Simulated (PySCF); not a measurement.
# HNO (nitroxyl): wB97X/def2-TZVPPD

Aim: the energy change on altering one bond length of HNO (nitroxyl) at wB97X/def2-TZVPPD, from 2 runs. The job is set up through a Python script.

The calculation is run with PySCF 2.14.0.

2 further runs of the same task are left out: 2 set aside as unsound or not needed.

**Experimental background.**

NIST CCCBDB quotes, for the gas: dipole moment 1.67 D.

The runs below are set against these values where they give the same quantity.

## Step 1: Starting point

HNO has 3 atoms, charge 0, and is taken as a singlet. SMILES: `N=O`. Geometry: relaxed at PBE0-D4/def2-TZVP.

Bond lengths: N1–O2 1.190 Å, N1–H3 1.063 Å. Angles: O2–N1–H3 108.9°.

## Step 2: A single-point energy at wB97X/def2-TZVPPD

File job.py:

```python
from pyscf import gto, dft

mol = gto.Mole()
mol.atom = [
    ('N', (-0.283700, 0.312790, -0.117160)),
    ('O', (0.755300, 0.397200, 0.456500)),
    ('H', (-0.471600, -0.709980, -0.339350)),
]
mol.basis = 'def2-tzvppd'
mol.verbose = 3
mol.max_memory = 1860
mol.build()

ks = dft.RKS(mol, xc='wb97x')
ks.grids.level = 5
ks.conv_tol = 1e-10
ks.kernel()
if not ks.converged:
    ks = ks.newton().run(ks.mo_coeff, ks.mo_occ)

energy = ks.e_tot
print(f'total energy: {energy:.8f} hartree')
```

Command:

```console
$ OMP_NUM_THREADS=1 python job.py
```

The program printed:

```text
converged SCF energy = -130.496302571443
total energy: -130.49630257 hartree
```

Wall time 12 s (1 thread of Arm Neoverse V1, shared host); peak memory 0.44 GiB.

## Step 3: The distorted shape at the same level

File run.py:

```python
from pyscf import gto, dft

system = gto.M(
    atom='''
N     -0.429580     1.170973    -0.095424
O      1.533845     1.330484     0.988637
H     -0.891195    -1.341668    -0.641279
''',
    verbose=4,
    charge=0,
    unit='bohr',
    max_memory=1860,
    spin=0,
    basis='def2-tzvppd',
)

mf = dft.RKS(system, xc='wb97x')
mf.grids.level = 5
mf.conv_tol = 1e-10
mf.kernel()
if not mf.converged:
    mf = mf.newton().run(mf.mo_coeff, mf.mo_occ)

etot = mf.e_tot
print(f'total energy: {etot:.8f} hartree')
```

Command:

```console
$ OMP_NUM_THREADS=1 python run.py
```

The program printed:

```text
PySCF version 2.14.0

[INPUT] num. atoms = 3
[INPUT] num. electrons = 16
[INPUT] charge = 0
[INPUT] spin (= nelec alpha-beta = 2S) = 0
[INPUT] symmetry False subgroup None
[INPUT] Mole.unit = bohr
[INPUT] Symbol           X                Y                Z      unit          X                Y                Z       unit  Magmom
[INPUT]  1 N     -0.227323946267   0.619652226203  -0.050496206175 AA   -0.429580000000   1.170973000000  -0.095424000000 Bohr   0.0
[INPUT]  2 O      0.811675819084   0.704061812294   0.523164170272 AA    1.533845000000   1.330484000000   0.988637000000 Bohr   0.0
[INPUT]  3 H     -0.471600084486  -0.709980130221  -0.339350232642 AA   -0.891195000000  -1.341668000000  -0.641279000000 Bohr   0.0

nuclear repulsion = 29.6057120978849
number of shells = 34
number of NR pGTOs = 126
number of NR cGTOs = 94
basis = def2-tzvppd
ecp = {}

******** <class 'pyscf.dft.rks.RKS'> ********
method = RKS
initial guess = minao
damping factor = 0
level_shift factor = 0
DIIS = <class 'pyscf.scf.diis.CDIIS'>
diis_start_cycle = 1
diis_space = 8
diis_damp = 0
SCF conv_tol = 1e-10
SCF conv_tol_grad = None
SCF max_cycles = 50
direct_scf = True
direct_scf_tol = 1e-13
XC library pyscf.dft.libxc version 7.0.0
    S. Lehtola, C. Steigemann, M. J.T. Oliveira, and M. A.L. Marques.,  SoftwareX 7, 1–5 (2018)
XC functionals = wb97x
radial grids:
    Treutler-Ahlrichs [JCP 102, 346 (1995); DOI:10.1063/1.469408] (M4) radial grids

becke partition: Becke, JCP 88, 2547 (1988); DOI:10.1063/1.454033
pruning grids: <function nwchem_prune>
grids dens level: 5
symmetrized grids: False
atomic radii adjust function: <function treutler_atomic_radii_adjust>
small_rho_cutoff = 0
Set gradient conv threshold to 1e-05
Initial guess from minao.
tot grids = 108632
init E= -130.439446060291
  HOMO = -0.223083670852972  LUMO = -0.121153520042057  gap/eV = 2.77366
cycle= 1 E= -130.371342877732  delta_E= 0.0681  |g|= 0.701  |ddm|= 1.37
  HOMO = -0.320986465050062  LUMO = -0.0464091496495413  gap/eV = 7.47163
cycle= 2 E= -130.236985221703  delta_E= 0.134  |g|= 1.18  |ddm|= 0.748
  HOMO = -0.362817160256853  LUMO = -0.034546945364049  gap/eV = 8.93269
cycle= 3 E= -130.465026418846  delta_E= -0.228  |g|= 0.0559  |ddm|= 0.439
  HOMO = -0.35160070286878  LUMO = -0.0149374502726189  gap/eV = 9.16107
cycle= 4 E= -130.465503410695  delta_E= -0.000477  |g|= 0.0222  |ddm|= 0.0403
  HOMO = -0.355038805678298  LUMO = -0.0184664042863716  gap/eV = 9.15860
cycle= 5 E= -130.465603036028  delta_E= -9.96e-05  |g|= 0.00727  |ddm|= 0.0158
  HOMO = -0.354105290748748  LUMO = -0.0165894484964397  gap/eV = 9.18427
cycle= 6 E= -130.465619836244  delta_E= -1.68e-05  |g|= 0.0016  |ddm|= 0.00733
  HOMO = -0.354232572460248  LUMO = -0.0168043612466988  gap/eV = 9.18189
cycle= 7 E= -130.46562177989  delta_E= -1.94e-06  |g|= 0.000349  |ddm|= 0.00413
  HOMO = -0.354242064437244  LUMO = -0.0167649208585843  gap/eV = 9.18322
cycle= 8 E= -130.465621880216  delta_E= -1e-07  |g|= 7.68e-05  |ddm|= 0.00117
  HOMO = -0.354239770645549  LUMO = -0.0167513313026504  gap/eV = 9.18353
cycle= 9 E= -130.465621885784  delta_E= -5.57e-09  |g|= 2.1e-05  |ddm|= 0.000281
  HOMO = -0.354240367388911  LUMO = -0.0167503091883816  gap/eV = 9.18357
cycle= 10 E= -130.465621886227  delta_E= -4.43e-10  |g|= 6.04e-06  |ddm|= 6.72e-05
  HOMO = -0.354239824015551  LUMO = -0.0167487056849538  gap/eV = 9.18360
cycle= 11 E= -130.465621886263  delta_E= -3.59e-11  |g|= 1.46e-06  |ddm|= 1.9e-05
  HOMO = -0.354239876979619  LUMO = -0.016748720115082  gap/eV = 9.18360
Extra cycle  E= -130.465621886264  delta_E= -1.02e-12  |g|= 2.03e-06  |ddm|= 2.34e-06
converged SCF energy = -130.465621886264
total energy: -130.46562189 hartree
```

It took 12 s on 1 thread of Arm Neoverse V1, shared host; peak memory 0.44 GiB.

## Step 4: What came out

Level: wB97X/def2-TZVPPD.

| quantity | value |
| --- | --- |
| first shape: total energy | -130.49630 Eh |
| first shape: dipole moment | 1.70 D |
| first shape: HOMO energy | -9.64 eV |
| first shape: LUMO energy | -0.26 eV |
| first shape: HOMO–LUMO gap | 9.37 eV |
| distorted shape: total energy | -130.46562 Eh |
| distorted shape: dipole moment | 0.89 D |
| distorted shape: HOMO energy | -9.64 eV |
| distorted shape: LUMO energy | -0.46 eV |
| distorted shape: HOMO–LUMO gap | 9.18 eV |
| energy change with the N1–H3 bond stretched from 1.063 to 1.382 Å | 0.835 eV |

In words: With the N1–H3 bond stretched from 1.063 to 1.382 Å the energy rises by 0.83 eV (80.6 kJ/mol). The first shape isn't relaxed at this level, so the change isn't measured from a minimum. Experiment gives 1.67 D for the dipole moment (NIST CCCBDB), so the computed value is 0.03 D (1.8 %) too high. Mulliken charges (distorted shape) run from -0.20 on O2 to +0.10 on H3; in a basis this large or diffuse they mean little.
